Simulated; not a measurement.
# CH₄FNOS: one molecule under many settings

Aim: run CH₄FNOS under a spread of inputs, and see what each costs and gives.

Method: the settings change from run to run; program: unnamed code, Gaussian basis.

### Step 1. The molecule

An earlier PBE0-D4 in a triple-zeta def2 set relaxation fixed the geometry.

SMILES `NC(O)(F)S`, 9 atoms, charge 0, spin multiplicity 1.

Atoms are counted from 1 here; the program's logs count them from 0.

Bond lengths: N1–C2 1.421 Å, N1–H6 1.011 Å, N1–H7 1.011 Å, C2–O3 1.366 Å, C2–F4 1.377 Å, C2–S5 1.826 Å, O3–H8 0.967 Å, S5–H9 1.343 Å. Angles: C2–N1–H6 110.9°, C2–N1–H7 111.5°, H6–N1–H7 110.0°, N1–C2–O3 111.1°, N1–C2–F4 106.0°, N1–C2–S5 112.8°, O3–C2–F4 109.6°, O3–C2–S5 108.6°, F4–C2–S5 108.6°, C2–O3–H8 106.3°, C2–S5–H9 95.6°.

### Step 2. SPW92/aug-cc-pVTZ

The input, in.yaml:

```yaml
crystal:
  periodic: [false, false, false]
  atoms:
    - {symbol: N, position_ang: [0.404054, 0.183217, -1.197785]}
    - {symbol: C, position_ang: [0.096417, -0.159258, 0.146187]}
    - {symbol: O, position_ang: [-1.045161, -0.905744, 0.215257]}
    - {symbol: F, position_ang: [1.162631, -0.901681, 0.601997]}
    - {symbol: S, position_ang: [-0.099303, 1.302816, 1.222786]}
    - {symbol: H, position_ang: [-0.300595, 0.797746, -1.583423]}
    - {symbol: H, position_ang: [1.316566, 0.613376, -1.270550]}
    - {symbol: H, position_ang: [-0.962265, -1.591500, -0.461554]}
    - {symbol: H, position_ang: [-0.483844, 0.614828, 2.310085]}
basis:
  gaussian: {orbitals: aug-cc-pVTZ}
hamiltonian: {xc: {name: SPW92}}
```

Command:

```bash
dft run in.yaml --threads 4 --pin off --events-out ev --progress --plain --max-ram 10444MiB
```

Output:

```text
Functional definition: SPW92
  name "SPW92"
  cite "Dirac, Proc. Camb. Phil. Soc. 26, 376 (1930) doi:10.1017/S0305004100016108"
  cite "Slater, Phys. Rev. 81, 385 (1951) doi:10.1103/PhysRev.81.385"
  cite "Perdew & Wang, Phys. Rev. B 45, 13244 (1992) doi:10.1103/PhysRevB.45.13244"
  exchange = slater_x
  correlation = pw_c
1420 factors; their error is unknown
mean field evaluation 1: about -18092.7944 eV, gradient 8.2e1 eV
mean field evaluation 2: about -18044.7039 eV, gradient 1.6e2 eV
mean field evaluation 4: about -18103.9015 eV, gradient 1.7e1 eV
mean field evaluation 8: about -18104.4263 eV, gradient 1.8e-1 eV
mean field evaluation 16: about -18104.3744 eV, gradient 6.2e-4 eV
mean field -18104.37444634 eV, -665.3234893173 hartree, gradient 3.0e-5 eV, S^2 0.000000; 0 other end points of the search recorded, 0 dependent functions left out
reference -18104.37450282 eV, -665.3234913927 hartree; 25, 25 occupied and 301, 301 virtual orbitals, 1420 factors
Total energy: -18104.37450282 eV, -665.3234913927 hartree
```

Wall time 2 s (4 threads of Intel Xeon Platinum 8488C, shared host).

### Step 3. PBE/6-31++G**

Options: D4 dispersion.

Edit in.yaml of step 2 so:

```diff
@@ -13,3 +13,3 @@
 basis:
-  gaussian: {orbitals: aug-cc-pVTZ}
-hamiltonian: {xc: {name: SPW92}}
+  gaussian: {orbitals: "6-31++G**"}
+hamiltonian: {xc: {name: PBE}, dispersion: d4}
```

Launched as before.

Output:

```text
Functional definition: PBE
  name "PBE"
  cite "Perdew, Burke & Ernzerhof, Phys. Rev. Lett. 77, 3865 (1996) doi:10.1103/PhysRevLett.77.3865"
  parent pbe
  parameter kappa = 0.804
  parameter beta = 0.06672455060314922
  exchange = pbe_x(kappa = kappa, mu = beta*pi^2/3)
  correlation = pbe_c(beta = beta)
1197 factors; their error is unknown
mean field evaluation 1: about -18168.2127 eV, gradient 7.6e1 eV
mean field evaluation 2: about -18123.8364 eV, gradient 1.5e2 eV
mean field evaluation 4: about -18178.8093 eV, gradient 1.4e1 eV
mean field evaluation 8: about -18179.2255 eV, gradient 1.2e-1 eV
mean field evaluation 16: about -18179.1617 eV, gradient 6.7e-4 eV
mean field -18179.16169536 eV, -668.0718700261 hartree, gradient 1.9e-5 eV, S^2 0.000000; 0 other end points of the search recorded, 0 dependent functions left out
reference -18179.16176549 eV, -668.0718726035 hartree; 25, 25 occupied and 98, 98 virtual orbitals, 1197 factors
Total energy: -18179.34086551 eV, -668.0784544078 hartree
```

Run time: 0.85 s. Hardware: 4 threads of Intel Xeon Platinum 8488C, shared host.

### Step 4. revPBE0/6-31G*

This run has a point charge of 0.50 e beside it, D3(BJ) dispersion, the search for lower states set to off.

Edit in.yaml of step 3 so:

```diff
@@ -13,3 +13,5 @@
 basis:
-  gaussian: {orbitals: "6-31++G**"}
-hamiltonian: {xc: {name: PBE}, dispersion: d4}
+  gaussian: {orbitals: "6-31G*", point_charges: [{charge: 0.50, position_ang: [4.688, -0.517, 0.258]}]}
+hamiltonian: {xc: {name: revPBE0}, dispersion: d3bj}
+scf: {lower_state_search: off}
+output: {forces: true}
```

Launched as before.

Output, shortened:

```text
Functional definition: revPBE0
  name "revPBE0"
  cite "Zhang & Yang, Phys. Rev. Lett. 80, 890 (1998) doi:10.1103/PhysRevLett.80.890"
  cite "Adamo & Barone, J. Chem. Phys. 110, 6158 (1999) doi:10.1063/1.478522"
  cite "Perdew, Burke & Ernzerhof, Phys. Rev. Lett. 77, 3865 (1996) doi:10.1103/PhysRevLett.77.3865"
[...]
828 factors; integrals over basis functions are off by at most 7.7e-4 eV
[...]
mean field -18185.32631918 eV, -668.2984157730 hartree, gradient 4.1e-6 eV, S^2 0.000000; 0 other end points of the search recorded, 0 dependent functions left out
[...]
reference -18185.32634258 eV, -668.2984166330 hartree; 25, 25 occupied and 62, 62 virtual orbitals, 828 factors
Total energy: -18185.72738471 eV, -668.3131546592 hartree
Atom 0 at     0.404054     0.183217    -1.197785 Å, force     0.068976    -0.201489    -0.186420 eV/Å
Atom 1 at     0.096417    -0.159258     0.146187 Å, force    -0.302197     0.047879    -0.085664 eV/Å
Atom 2 at    -1.045161    -0.905744     0.215257 Å, force    -0.186487     0.161065     0.204164 eV/Å
Atom 3 at     1.162631    -0.901681     0.601997 Å, force     0.492839    -0.222149     0.125639 eV/Å
Atom 4 at    -0.099303     1.302816     1.222786 Å, force     0.018829     0.155245     0.125286 eV/Å
Atom 5 at    -0.300595     0.797746    -1.583423 Å, force    -0.077291     0.093131    -0.072227 eV/Å
Atom 6 at     1.316566     0.613376    -1.270550 Å, force     0.020861     0.151350    -0.027047 eV/Å
Atom 7 at    -0.962265    -1.591500    -0.461554 Å, force     0.038558    -0.165397    -0.182076 eV/Å
Atom 8 at    -0.483844     0.614828     2.310085 Å, force    -0.028779     0.002751     0.059230 eV/Å
Dipole moment:    -0.148322     0.050342    -0.296549 e Å
Checks for a lower state left out: stability, starts, cluster_reference, orbital_swaps, neighbouring_geometries, increment
```

It took 0.8 s on 4 threads of Intel Xeon Platinum 8488C, shared host.

Largest force 0.555 eV/Å, dipole 1.61 D.

### Step 5. PBEsol/cc-pVDZ

This run has charge +1, multiplicity 2, restricted open-shell orbitals, D4 dispersion, high accuracy.

Edit in.yaml of step 4 so:

```diff
@@ -13,5 +13,6 @@
 basis:
-  gaussian: {orbitals: "6-31G*", point_charges: [{charge: 0.50, position_ang: [4.688, -0.517, 0.258]}]}
-hamiltonian: {xc: {name: revPBE0}, dispersion: d3bj}
-scf: {lower_state_search: off}
-output: {forces: true}
+  gaussian: {orbitals: cc-pVDZ}
+total_charge: 1
+magnetization: {spin_polarized: false, initial_magnetization: 1}
+hamiltonian: {xc: {name: PBEsol}, dispersion: d4}
+accuracy: high
```

Same command.

Output, shortened:

```text
Functional definition: PBEsol
  name "PBEsol"
  cite "Perdew et al., Phys. Rev. Lett. 100, 136406 (2008) doi:10.1103/PhysRevLett.100.136406"
  cite "Perdew, Burke & Ernzerhof, Phys. Rev. Lett. 77, 3865 (1996) doi:10.1103/PhysRevLett.77.3865"
  parent pbesol
[...]
2217 factors; integrals over basis functions are off by at most 4.0e-9 eV
[...]
mean field -18128.14908302 eV, -666.1971911002 hartree, gradient 4.5e-8 eV, S^2 0.750000; 11 other end points of the search recorded, 0 dependent functions left out
reference -18128.14908580 eV, -666.1971912025 hartree; 25, 24 occupied and 69, 70 virtual orbitals, 2217 factors
Total energy: -18128.19823569 eV, -666.1989974274 hartree
```

It took 8.5 s on 4 threads of Intel Xeon Platinum 8488C, shared host.

### Step 6. revPBE0/def2-SVP

Options: atoms shaken by 0.15 Å, finite nuclei, D4 dispersion, relativity set to none.

The input, in.yaml:

```yaml
crystal:
  periodic: [false, false, false]
  atoms:
    - {symbol: N, position_ang: [0.302611, 0.079230, -1.168546]}
    - {symbol: C, position_ang: [0.024999, -0.023608, -0.059765]}
    - {symbol: O, position_ang: [-1.274423, -0.968322, 0.184169]}
    - {symbol: F, position_ang: [1.103893, -0.827377, 0.633822]}
    - {symbol: S, position_ang: [-0.251878, 1.171637, 1.286927]}
    - {symbol: H, position_ang: [-0.284376, 0.534879, -1.409603]}
    - {symbol: H, position_ang: [1.397390, 0.772520, -1.360678]}
    - {symbol: H, position_ang: [-0.766311, -1.656592, -0.491747]}
    - {symbol: H, position_ang: [-0.559665, 0.599235, 2.383246]}
basis:
  gaussian: {orbitals: def2-SVP, nuclear_model: gaussian}
hamiltonian: {xc: {name: revPBE0}, dispersion: d4, pseudopotentials: {relativity: none}}
output: {forces: true}
```

The command is unchanged.

Output, shortened:

```text
Functional definition: revPBE0
  name "revPBE0"
  cite "Zhang & Yang, Phys. Rev. Lett. 80, 890 (1998) doi:10.1103/PhysRevLett.80.890"
  cite "Adamo & Barone, J. Chem. Phys. 110, 6158 (1999) doi:10.1063/1.478522"
  cite "Perdew, Burke & Ernzerhof, Phys. Rev. Lett. 77, 3865 (1996) doi:10.1103/PhysRevLett.77.3865"
[...]
911 factors; integrals over basis functions are off by at most 1.1e-3 eV
[...]
mean field -18169.46079111 eV, -667.7153683703 hartree, gradient 1.9e-5 eV, S^2 0.000000; 0 other end points of the search recorded, 0 dependent functions left out
[...]
reference -18169.46081701 eV, -667.7153693221 hartree; 25, 25 occupied and 69, 69 virtual orbitals, 911 factors
Total energy: -18169.89665361 eV, -667.7313860218 hartree
Atom 0 at     0.302611     0.079230    -1.168546 Å, force    24.540824    -6.855313   -10.453666 eV/Å
Atom 1 at     0.024999    -0.023608    -0.059765 Å, force    -4.026800    -7.910488    24.342199 eV/Å
Atom 2 at    -1.274423    -0.968322     0.184169 Å, force     5.257383    -0.559426    -4.474099 eV/Å
Atom 3 at     1.103893    -0.827377     0.633822 Å, force    -1.061160     0.486705    -1.270228 eV/Å
Atom 4 at    -0.251878     1.171637     1.286927 Å, force     0.594385     4.354963    -2.697320 eV/Å
Atom 5 at    -0.284376     0.534879    -1.409603 Å, force   -17.845816    14.018068   -10.288727 eV/Å
Atom 6 at     1.397390     0.772520    -1.360678 Å, force    -4.187416    -2.832050     0.784869 eV/Å
Atom 7 at    -0.766311    -1.656592    -0.491747 Å, force    -2.764319     1.510090     2.652179 eV/Å
Atom 8 at    -0.559665     0.599235     2.383246 Å, force    -0.507081    -2.212550     1.404794 eV/Å
Dipole moment:     0.206040     0.274776    -0.606363 e Å
```

It took 1.2 s on 4 threads of Intel Xeon Platinum 8488C, shared host.

Largest force 27.541 eV/Å, dipole 3.35 D.

### Step 7. B2GP-PLYP/x2c-TZVPPall

Set apart from the defaults: charge +1, multiplicity 2.

The input, in.yaml:

```yaml
crystal:
  periodic: [false, false, false]
  atoms:
    - {symbol: N, position_ang: [0.404054, 0.183217, -1.197785]}
    - {symbol: C, position_ang: [0.096417, -0.159258, 0.146187]}
    - {symbol: O, position_ang: [-1.045161, -0.905744, 0.215257]}
    - {symbol: F, position_ang: [1.162631, -0.901681, 0.601997]}
    - {symbol: S, position_ang: [-0.099303, 1.302816, 1.222786]}
    - {symbol: H, position_ang: [-0.300595, 0.797746, -1.583423]}
    - {symbol: H, position_ang: [1.316566, 0.613376, -1.270550]}
    - {symbol: H, position_ang: [-0.962265, -1.591500, -0.461554]}
    - {symbol: H, position_ang: [-0.483844, 0.614828, 2.310085]}
basis:
  gaussian: {orbitals: x2c-TZVPPall}
total_charge: 1
magnetization: {spin_polarized: true, initial_magnetization: 1}
hamiltonian: {xc: {name: B2GP-PLYP}}
```

The command is unchanged.

Output, shortened:

```text
Functional definition: B2GP-PLYP
  name "B2GP-PLYP"
  cite "Karton, Tarnopolsky, Lamère, Schatz & Martin, J. Phys. Chem. A 112, 12868 (2008) doi:10.1021/jp801805p"
  cite "Becke, Phys. Rev. A 38, 3098 (1988) doi:10.1103/PhysRevA.38.3098"
  cite "Lee, Yang & Parr, Phys. Rev. B 37, 785 (1988) doi:10.1103/PhysRevB.37.785"
[...]
1376 factors; integrals over basis functions are off by at most 9.8e-4 eV
[...]
mean field -18197.81648716 eV, -668.7574209803 hartree, gradient 3.0e-6 eV, S^2 0.760045; 2 other end points of the search recorded, 0 dependent functions left out
9 core orbitals not correlated: weight in the atoms' cores, before any rotation towards them, 1.000 or more for the frozen orbitals, at most 0.000 for the correlated occupied ones
reference -18197.81658840 eV, -668.7574247005 hartree; 16, 15 occupied and 197, 198 virtual orbitals, 1376 factors
second order -31.33171926 eV of doubles, -0.00000000 eV of singles
Total energy: -18209.09600733 eV, -669.1719357008 hartree
Relativity: scalar
```

It took 15 s on 4 threads of Intel Xeon Platinum 8488C, shared host; peak memory 0.73 GiB.

⟨S²⟩ 0.760.

### Step 8. SVWN5/STO-3G

This run has relativity set to scalar.

Edit in.yaml of step 7 so:

```diff
@@ -13,5 +13,3 @@
 basis:
-  gaussian: {orbitals: x2c-TZVPPall}
-total_charge: 1
-magnetization: {spin_polarized: true, initial_magnetization: 1}
-hamiltonian: {xc: {name: B2GP-PLYP}}
+  gaussian: {orbitals: STO-3G}
+hamiltonian: {xc: {name: SVWN5}, pseudopotentials: {relativity: scalar}}
```

The command is unchanged.

Output:

```text
Functional definition: SVWN5
  name "SVWN5"
  cite "Dirac, Proc. Camb. Phil. Soc. 26, 376 (1930) doi:10.1017/S0305004100016108"
  cite "Slater, Phys. Rev. 81, 385 (1951) doi:10.1103/PhysRev.81.385"
  cite "Vosko, Wilk & Nusair, Can. J. Phys. 58, 1200 (1980) doi:10.1139/p80-159"
  exchange = slater_x
  correlation = vwn5_c
447 factors; integrals over basis functions are off by at most 3.1e-5 eV
mean field evaluation 1: about -17900.7342 eV, gradient 2.7e1 eV
mean field evaluation 2: about -17898.8677 eV, gradient 3.9e1 eV
mean field evaluation 4: about -17902.7743 eV, gradient 9.3e-1 eV
mean field evaluation 8: about -17902.7010 eV, gradient 2.8e-2 eV
mean field -17902.70095341 eV, -657.9121251511 hartree, gradient 3.3e-5 eV, S^2 0.000000; 0 other end points of the search recorded, 0 dependent functions left out
reference -17902.70097219 eV, -657.9121258415 hartree; 25, 25 occupied and 8, 8 virtual orbitals, 447 factors
Total energy: -17902.70097219 eV, -657.9121258415 hartree
Relativity: scalar
```

It took 0.25 s on 4 threads of Intel Xeon Platinum 8488C, shared host.

### Step 9. wB97X-V/cc-pVTZ-DK

Options: density fitting with cc-pVTZ-jkfit.

Edit in.yaml of step 8 so:

```diff
@@ -13,3 +13,3 @@
 basis:
-  gaussian: {orbitals: STO-3G}
-hamiltonian: {xc: {name: SVWN5}, pseudopotentials: {relativity: scalar}}
+  gaussian: {orbitals: cc-pVTZ-DK, fitting: {mean_field: cc-pVTZ-jkfit}}
+hamiltonian: {xc: {name: wB97X-V}}
```

The command is unchanged.

Output, shortened:

```text
Functional definition: wB97X-V
  name "wB97X-V"
  cite "Mardirossian & Head-Gordon, Phys. Chem. Chem. Phys. 16, 9904 (2014) doi:10.1039/C3CP54374A"
  cite "Becke, J. Chem. Phys. 107, 8554 (1997) doi:10.1063/1.475007"
  cite "Vydrov & Van Voorhis, J. Chem. Phys. 133, 244103 (2010) doi:10.1063/1.3521275"
[...]
      + integral(e_c_pw_opposite_spin*poly(b97_u_opposite, cos0, cos1)) + vv10(b, c)
557 factors; integrals over basis functions are off by at most 8.3e-1 eV
557 factors; integrals over basis functions are off by at most 5.3e-7 eV
[...]
mean field -18225.60467570 eV, -669.7786180735 hartree, gradient 3.6e-5 eV, S^2 0.000000; 0 other end points of the search recorded, 0 dependent functions left out
reference -18225.60467412 eV, -669.7786180154 hartree; 25, 25 occupied and 185, 185 virtual orbitals, 557 factors
Total energy: -18225.60467412 eV, -669.7786180154 hartree
Relativity: scalar
```

It took 4.1 s on 4 threads of Intel Xeon Platinum 8488C, shared host; peak memory 0.58 GiB.

### Step 10. RPBE/def2-TZVPD

This run has relativity set to scalar, the search for lower states set to light.

Edit in.yaml of step 9 so:

```diff
@@ -13,3 +13,4 @@
 basis:
-  gaussian: {orbitals: cc-pVTZ-DK, fitting: {mean_field: cc-pVTZ-jkfit}}
-hamiltonian: {xc: {name: wB97X-V}}
+  gaussian: {orbitals: def2-TZVPD}
+hamiltonian: {xc: {name: RPBE}, pseudopotentials: {relativity: scalar}}
+scf: {lower_state_search: light}
```

The command is unchanged.

Output:

```text
Functional definition: RPBE
  name "RPBE"
  cite "Hammer, Hansen & Nørskov, Phys. Rev. B 59, 7413 (1999) doi:10.1103/PhysRevB.59.7413"
  cite "Perdew, Burke & Ernzerhof, Phys. Rev. Lett. 77, 3865 (1996) doi:10.1103/PhysRevLett.77.3865"
  parameter kappa = 0.804
  parameter beta = 0.06672455060314922
  exchange = rpbe_x(kappa = kappa, mu = beta*pi^2/3)
  correlation = pbe_c(beta = beta)
1231 factors; their error is unknown
mean field evaluation 1: about -18214.9527 eV, gradient 7.6e1 eV
mean field evaluation 2: about -18180.4582 eV, gradient 1.4e2 eV
mean field evaluation 4: about -18224.4863 eV, gradient 1.3e1 eV
mean field evaluation 8: about -18224.8161 eV, gradient 1.2e-1 eV
mean field evaluation 16: about -18224.7883 eV, gradient 1.1e-3 eV
mean field -18224.78833162 eV, -669.7486179818 hartree, gradient 7.9e-5 eV, S^2 0.000000; 0 other end points of the search recorded, 0 dependent functions left out
reference -18224.78839387 eV, -669.7486202695 hartree; 25, 25 occupied and 211, 211 virtual orbitals, 1231 factors
Total energy: -18224.78839387 eV, -669.7486202695 hartree
Relativity: scalar
```

Run time: 2.2 s. Hardware: 4 threads of Intel Xeon Platinum 8488C, shared host.

### Step 11. All runs side by side

```csv
level,charge,multiplicity,geometry,functions,energy (eV),time
SPW92/aug-cc-pVTZ,0,1,relaxed,326,-18104.375,2 s
PBE/6-31++G**,0,1,relaxed,123,-18179.341,0.85 s
revPBE0/6-31G*,0,1,"relaxed, point charge",87,-18185.727,0.8 s
PBEsol/cc-pVDZ,1,2,relaxed,94,-18128.198,8.5 s
revPBE0/def2-SVP,0,1,shaken,94,-18169.897,1.2 s
B2GP-PLYP/x2c-TZVPPall,1,2,relaxed,222,-18209.096,15 s
SVWN5/STO-3G,0,1,relaxed,33,-17902.701,0.25 s
wB97X-V/cc-pVTZ-DK,0,1,relaxed,210,-18225.605,4.1 s
RPBE/def2-TZVPD,0,1,relaxed,236,-18224.788,2.2 s
```

### Step 12. What came out

```
                                         quantity                         value
                                             runs                             9
                                         quickest          SVWN5/STO-3G, 0.25 s
                                          slowest  B2GP-PLYP/x2c-TZVPPall, 15 s
spread of total energies, same state and geometry                      322.9 eV
```

B2GP-PLYP/x2c-TZVPPall took 58 times as long as SVWN5/STO-3G. The jobs differ in tasks and options as well as level. Total energies at one charge and spin differ by 323 eV between levels, so only differences within one level mean anything. Some of these runs are scalar-relativistic and others not, which shifts the totals of all-electron atoms past neon by several eV an atom and more; core potentials, where a basis has them, take the core out of the total altogether.
